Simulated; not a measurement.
# Zinc-blende AlAs

All values below come from r²SCAN0 (PAW).

Numerical settings: plane-wave cutoff 520 eV, 8×8×8 k mesh, Fermi–Dirac smearing 0.01 eV, scalar-relativistic PAW data made under PBE.

Cell (relaxed at this level):

```xyz
2
Lattice="0.0000 2.8275 2.8275 2.8275 0.0000 2.8275 2.8275 2.8275 0.0000" Properties=species:S:1:pos:R:3 pbc="T T T"
Al     0.0000     0.0000     0.0000
As     1.4138     1.4138     1.4138
```

```
Item                                                                         Result
-------------------------------------------  --------------------------------------
bulk modulus                                                               80.9 GPa
band gap                                     2.93 eV (on the SCF k mesh) (indirect)
smallest direct gap on the k points sampled                                 3.95 eV
width of the whole s-p valence band                                        13.47 eV
pressure derivative B′ of the bulk modulus                                      4.1
```

Measured, for comparison: bulk modulus 75 GPa (0 K value with the zero-point phonon effect removed; as tabulated in Mejia-Rodriguez and Trickey (2018), arXiv:1807.09216). Computed (rounded) less measured: bulk modulus +8 %.

Spin–orbit coupling is not included.

Static lattice: no zero-point or thermal effects.

Computing time: around 18 core-minutes (rough).
